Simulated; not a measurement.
# CH5 (doublet): one geometry, many settings at distance H1–H2 along a hydrogen transfer = 0.778 Å

What do other methods and options give for CH5 (doublet) at this geometry, and how long do they take?

The runs use an electronic-structure code, Gaussian basis; the settings change from run to run.

7 further runs of the same task are left out: 6 that didn't finish, 1 set aside as unsound or not needed.

## (1) What is computed

The geometry derives from fragments relaxed apart (PBE0/def2-TZVP) and kept rigid, so it is no stationary point. A hydrogen atom is moved between rigid fragments.

6 atoms, charge 0, spin multiplicity 2.

Atoms are counted from 1 here; the program's logs count them from 0.

Bond lengths: H1–H2 0.778 Å, H2–C3 1.289 Å, C3–H4 1.080 Å, C3–H5 1.080 Å, C3–H6 1.080 Å. Angles: H1–H2–C3 180.0°, H2–C3–H4 90.0°, H2–C3–H5 90.0°, H2–C3–H6 90.0°, H4–C3–H5 120.0°, H4–C3–H6 120.0°, H5–C3–H6 120.0°.

## (2) CASSCF(1,8)/cc-pVDZ

Contents of in.yaml:

```yaml
crystal:
  periodic: [false, false, false]
  atoms:
    - {symbol: H, position_ang: [-1.868609, 0.000000, 0.000000]}
    - {symbol: H, position_ang: [-1.090609, 0.000000, 0.000000]}
    - {symbol: C, position_ang: [0.198391, 0.000000, 0.000000]}
    - {symbol: H, position_ang: [0.198391, -1.080023, 0.000000]}
    - {symbol: H, position_ang: [0.198391, 0.540011, 0.935327]}
    - {symbol: H, position_ang: [0.198391, 0.540012, -0.935327]}
basis:
  gaussian: {orbitals: cc-pVDZ}
magnetization: {spin_polarized: false, initial_magnetization: 1}
correlation: {active_space: {window: {electrons: 1, orbitals: 8}}}
```

Command:

```bash
> dft run in.yaml --threads 1 --pin off --events-out ev --progress --plain --max-ram 2393MiB
```

Output:

```text
Functional definition: HF
  name "HF"
  cite "Fock, Z. Phys. 61, 126 (1930) doi:10.1007/BF01340294"
  parent pbe
  exchange = exact_x
  correlation = 0
343 factors; integrals over basis functions are off by at most 1.2e-3 eV
mean field evaluation 1: about -1104.6557 eV, gradient 1.6e1 eV
mean field evaluation 2: about -1104.6558 eV, gradient 1.6e1 eV
mean field evaluation 4: about -1105.4760 eV, gradient 1.9e0 eV
mean field evaluation 8: about -1105.4960 eV, gradient 5.3e-2 eV
mean field -1105.49605811 eV, -40.6262308034 hartree, gradient 6.4e-7 eV, S^2 0.750000; 0 other end points of the search recorded, 0 dependent functions left out
reference -1105.49605811 eV, -40.6262308034 hartree; 6, 5 occupied and 33, 34 virtual orbitals, 343 factors
state -1105.49605811 eV, -40.6262308034 hartree
Total energy: -1105.49605811 eV, -40.6262308034 hartree
```

Run time: 0.36 s. Hardware: 1 thread of Arm Neoverse V1, shared host.

From the report: 8 determinants; active occupations 1.00, 0.00, 0.00, 0.00, 0.00, 0.00, 0.00, 0.00. 

## (3) HF/def2-SVP

Edit in.yaml of step 2 so:

```diff
@@ -10,4 +10,5 @@
 basis:
-  gaussian: {orbitals: cc-pVDZ}
+  gaussian: {orbitals: def2-SVP, point_charges: [{charge: -1.00, position_ang: [2.822, -0.051, -0.747]}]}
 magnetization: {spin_polarized: false, initial_magnetization: 1}
-correlation: {active_space: {window: {electrons: 1, orbitals: 8}}}
+hamiltonian: {xc: hf}
+output: {orbitals: {seedname: orbitals}}
```

The command is unchanged.

Output:

```text
Functional definition: HF
  name "HF"
  cite "Fock, Z. Phys. 61, 126 (1930) doi:10.1007/BF01340294"
  parent pbe
  exchange = exact_x
  correlation = 0
484 factors; their error is unknown
mean field evaluation 1: about -1104.0189 eV, gradient 1.4e1 eV
mean field evaluation 2: about -1104.6598 eV, gradient 4.9e0 eV
mean field evaluation 4: about -1104.7561 eV, gradient 3.0e-1 eV
mean field evaluation 8: about -1104.7815 eV, gradient 1.2e-1 eV
mean field -1104.78163095 eV, -40.5999760894 hartree, gradient 1.9e-5 eV, S^2 0.750000; 0 other end points of the search recorded, 0 dependent functions left out
reference -1104.78163095 eV, -40.5999760894 hartree; 6, 5 occupied and 33, 34 virtual orbitals, 484 factors
Total energy: -1104.78163095 eV, -40.5999760894 hartree
```

Wall time 0.12 s (1 thread of Arm Neoverse V1, shared host).

## (4) MP2 on ROHF/cc-pVDZ

Edit in.yaml of step 3 so:

```diff
@@ -10,5 +10,5 @@
 basis:
-  gaussian: {orbitals: def2-SVP, point_charges: [{charge: -1.00, position_ang: [2.822, -0.051, -0.747]}]}
+  gaussian: {orbitals: cc-pVDZ}
 magnetization: {spin_polarized: false, initial_magnetization: 1}
-hamiltonian: {xc: hf}
-output: {orbitals: {seedname: orbitals}}
+correlation: {method: mp2, electrons: all}
+accuracy: high
```

Launched as before.

Output:

```text
Functional definition: HF
  name "HF"
  cite "Fock, Z. Phys. 61, 126 (1930) doi:10.1007/BF01340294"
  parent pbe
  exchange = exact_x
  correlation = 0
872 factors; integrals over basis functions are off by at most 3.2e-9 eV
mean field evaluation 1: about -1104.6557 eV, gradient 1.6e1 eV
mean field evaluation 2: about -1104.6558 eV, gradient 1.6e1 eV
mean field evaluation 4: about -1105.4761 eV, gradient 1.9e0 eV
mean field evaluation 8: about -1105.4960 eV, gradient 5.3e-2 eV
mean field -1105.49607652 eV, -40.6262314801 hartree, gradient 1.8e-8 eV, S^2 0.750000; 0 other end points of the search recorded, 0 dependent functions left out
mean field evaluation 16: about -1104.6575 eV, gradient 1.2e1 eV
reference -1105.49607652 eV, -40.6262314801 hartree; 6, 5 occupied and 33, 34 virtual orbitals, 872 factors
second order -4.82067630 eV of doubles, -0.12408666 eV of singles
Total energy: -1110.44083949 eV, -40.8079481673 hartree
```

It took 0.36 s on 1 thread of Arm Neoverse V1, shared host.

## (5) MRCISD+Q(relaxed)(3,6)/6-31G

Edit in.yaml of step 4 so:

```diff
@@ -10,5 +10,5 @@
 basis:
-  gaussian: {orbitals: cc-pVDZ}
+  gaussian: {orbitals: 6-31G}
 magnetization: {spin_polarized: false, initial_magnetization: 1}
-correlation: {method: mp2, electrons: all}
+correlation: {method: fic_mrcisd_q_relaxed, electrons: outside_noble_gas, active_space: {window: {electrons: 3, orbitals: 6}}}
 accuracy: high
```

Same command.

Output, shortened:

```text
Functional definition: HF
  name "HF"
  cite "Fock, Z. Phys. 61, 126 (1930) doi:10.1007/BF01340294"
  parent pbe
[...]
466 factors; integrals over basis functions are off by at most 3.3e-9 eV
[...]
mean field -1104.94764869 eV, -40.6060771291 hartree, gradient 1.6e-8 eV, S^2 0.750000; 0 other end points of the search recorded, 0 dependent functions left out
reference -1104.94764869 eV, -40.6060771291 hartree; 6, 5 occupied and 13, 14 virtual orbitals, 466 factors
state -1105.82377410 eV, -40.6382741439 hartree
contracted CI cycle   1: correlation -0.00000000 eV, -0.0000000000 hartree, residual 1.32e1 eV
contracted CI cycle   2: correlation -2.54067206 eV, -0.0933679760 hartree, residual 2.43e0 eV
contracted CI cycle   3: correlation -2.64411082 eV, -0.0971692804 hartree, residual 7.11e-1 eV
contracted CI cycle   4: correlation -2.65341781 eV, -0.0975113058 hartree, residual 2.51e-1 eV
[...]
contracted CI cycle  13: correlation -2.80034424 eV, -0.1029107528 hartree, residual 1.04e-4 eV
contracted CI cycle  14: correlation -2.80034424 eV, -0.1029107528 hartree, residual 3.81e-5 eV
contracted CI cycle  15: correlation -2.80034424 eV, -0.1029107528 hartree, residual 1.29e-5 eV
contracted CI cycle  16: correlation -2.80034424 eV, -0.1029107528 hartree, residual 4.32e-6 eV
contracted CI cycle  17: correlation -2.80034424 eV, -0.1029107528 hartree, residual 1.48e-6 eV
state -1105.65783673 eV, -40.6321760582 hartree; corrected -1108.61617416 eV, -40.7408929533 hartree
state -1105.65783673 eV, -40.6321760582 hartree; corrected -1108.61617416 eV, -40.7408929533 hartree
the orbitals are reached from a further start. From the first start the search ends at -1105.82377260 eV, -40.6382740887 hartree
WARN: the results are in doubt because another end's mean lies 0.166 eV lower, and its corrected mean 0.013 eV higher
Total energy: -1108.61617416 eV, -40.7408929533 hartree
In doubt: another end's mean lies 0.166 eV lower, and its corrected mean 0.013 eV higher
```

Run time: 1.7 s. Hardware: 1 thread of Arm Neoverse V1, shared host.

From the report: 90 determinants; active occupations 1.98, 1.00, 0.02, 0.00, 0.00, 0.00. The program marks this result as in doubt; its last lines say why.

## (6) The runs in one table

Where basis and cores are those of an earlier UCCSDT(Q)/cc-pVDZ run (-1111.2659 eV), and the state is the same kind, the miss against it is given. † marks a result that the program doubts.

| level | correlated | functions | energy (eV) | from UCCSDT(Q) (meV) | time |
| --- | --- | --- | --- | --- | --- |
| CASSCF(1,8)/cc-pVDZ |  | 39 | -1105.4961 | 5769.8 | 0.36 s |
| HF/def2-SVP (beside a point charge) |  | 39 | -1104.7816 |  | 0.12 s |
| MP2 on ROHF/cc-pVDZ | all | 39 | -1110.4408 |  | 0.36 s |
| MRCISD+Q(relaxed)(3,6)/6-31G † | outside noble gas | 19 | -1108.6162 |  | 1.7 s |

## (7) Summary of results

```
quantity                                        value
    runs                                            4
quickest  HF/def2-SVP (beside a point charge), 0.12 s
 slowest        MRCISD+Q(relaxed)(3,6)/6-31G †, 1.7 s
```

In words: Total energies in different bases, with other cores or another treatment of relativity can't be set against each other. MRCISD+Q(relaxed)(3,6)/6-31G † took 14 times as long as HF/def2-SVP (beside a point charge); the jobs differ in more than the method. Hartree-Fock, CASSCF and CASCI lack dynamic correlation by design.
